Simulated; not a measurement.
Results of r²SCAN (plane waves, PAW) for rock-salt BaO.

Numerical settings: plane-wave cutoff 560 eV, 10×10×10 k mesh, Fermi–Dirac smearing 0.01 eV, scalar-relativistic PAW data made under PBE.

Pressure at four volumes; x = ln(V/21.299 Å³). One pressure is withheld.

```
V (Å³/atom)        x  P (GPa)
-----------  -------  -------
20.022       -0.0618        ?
20.447       -0.0408     3.39
21.299        0.0000     0.00
22.577        0.0583    -3.87
```

Q: Pass a parabola P(x) through the three rows shown, estimate the bulk modulus and its pressure derivative near zero pressure, and predict the withheld pressure.

A: Slopes between the rows: (0.00 − (3.39))/(0.0000 − (-0.0408)) = -83.09 and (-3.87 − (0.00))/(0.0583 − (0.0000)) = -66.38 GPa. Their difference over the span 0.0991 is c = 16.71/0.0991 = 168.6 GPa, so P(x) = 3.39 + (-83.09)(x − (-0.0408)) + 168.6 (x − (-0.0408))(x − (0.0000)). At the middle row B = −dP/dx = −[-83.09 + 168.6 × 0.0408] = 76.2 GPa, and B′ = dB/dP = 2c/B = 4.4. At x = -0.0618 the parabola gives 5.35 GPa; the run gives 5.40 GPa. The Birch–Murnaghan fit to the energies at all volumes has B0 = 75.8 GPa and B′ = 4.5.

Measured, for comparison: bulk modulus 74.1 GPa (300 K, not corrected to a static lattice; as tabulated in Santana et al. (2016), arXiv:1608.06321). Computed less measured: bulk modulus +2.3 %. A static lattice is as a rule a little smaller and stiffer than an uncorrected measurement, which can account for part of this in the bulk modulus.

Spin–orbit coupling is not included.
